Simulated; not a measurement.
For rock-salt MgSe, RPBE (plane waves, PAW) gives:

```
Quantity                                Result
------------------------------  --------------
equilibrium lattice constant a         5.563 Å
bulk modulus                          56.7 GPa
cohesive energy                   3.00 eV/atom
band gap at the measured cell          1.95 eV
enthalpy of formation           -1.172 eV/atom
```

Task: What does r²SCAN0 (plane waves, PAW) give for the same quantities?

Result: 
- lattice constant a: 5.452 Å (falls by 2.0 %)
- bulk modulus: 68.9 GPa (increases by 22 %)
- cohesive energy: 3.54 eV/atom (rises by 0.54 eV/atom)
- band gap at the measured cell: 3.80 eV (goes up by 1.85 eV)
- formation enthalpy: -1.552 eV/atom (moves by -0.380 eV/atom)

For comparison: lattice constant a 5.46 Å (measured, room temperature, no zero-point or thermal correction; as tabulated in Lucero et al. (2012), arXiv:1111.4515); formation enthalpy -1.52 eV/atom (measured, 298 K, no zero-point or thermal correction; as tabulated in Zhang et al. (2018), doi:10.1038/s41524-018-0065-z).

Changes are worked out from the printed values.

Unless a cell is named, each level is at its own relaxed cell (RPBE 21.52, r²SCAN0 20.26 Å³/atom).

Levels without +SOC have no spin–orbit coupling; where heavier elements are present it shifts gaps, mostly down, and can invert bands. Density-functional gaps are differences of (generalised) Kohn–Sham levels.

Caveats: an element that serves as reference has a cell well above its measured volume (RPBE). The program's density-functional and Hartree–Fock values are scalar-relativistic unless marked +SOC, with PAW data made under PBE.
